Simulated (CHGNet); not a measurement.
**Rock-salt AgBr**

All values below come from the machine-learned potential CHGNet-r²SCAN (trained on r²SCAN data).

Cell (relaxed at this level):

```xyz
2
Lattice="0.0000 2.8835 2.8835 2.8835 0.0000 2.8835 2.8835 2.8835 0.0000" Properties=species:S:1:pos:R:3 pbc="T T T"
Ag     0.0000     0.0000     0.0000
Br     2.8835     2.8835     2.8835
```

```yaml
lattice_constant_a: 5.767 Å
volume_per_atom: 23.97 Å³/atom
```

Measured, for comparison: lattice constant a 5.772 Å, equilibrium volume per atom 24.04 Å³/atom (temperature not stated, no zero-point or thermal correction; as tabulated in Jana et al. (2018), arXiv:1803.03840). Computed (rounded) less measured: lattice constant a -0.1 %, equilibrium volume per atom -0.3 %.

A machine-learned potential is trained on density-functional data: it inherits that level's misses and adds fitting errors of its own.

Note: the model gives imaginary modes for this phase (in the spectrum interpolated from a supercell); the model's elastic tensor is not positive definite here.
